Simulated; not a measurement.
**Question.** ZrSiTe in space group P4/nmm (No. 129; Zr on 2c, Te on 2c, Si on 2b) is relaxed with LDA in a plane-wave PAW code. What lattice parameters of the conventional cell result?

**Answer.** a = 3.684 Å, c = 8.969 Å.

**Question.** Give the free coordinates with the occupied sites.

**Answer.** In one choice of origin and axes:

```csv
atom,site,symmetry,x,y,z
Zr,2c,4mm,0.0000,0.5000,0.2668
Te,2c,4mm,0.5000,0.0000,0.1317
Si,2b,-4m2,0.5000,0.5000,0.5000
```

**Question.** Is it a metal or does it have a gap at this level?

**Answer.** No gap at this level.

The measured cell (COD 2009556, doi:10.1107/S0108270193008303; 295 K, pressure taken as ambient) has 21.66 Å³ per atom; the computed volume differs by -6.4 %, which includes thermal expansion and zero-point motion, and at this size may mean another phase or pressure.

A phase with this formula and space group has been measured at room temperature (as given in COD 2009556: Acta Crystallographica Section C 50, 346 (1994)). Symmetry was held in the LDA relaxation; its stability against distortions is not shown here. The run is not spin-polarised. A small band overlap can be real or an error of a semilocal functional. Scalar-relativistic: spin–orbit coupling is off unless named, which matters more the heavier the elements.

Potentials: the later of the program's two PAW sets.
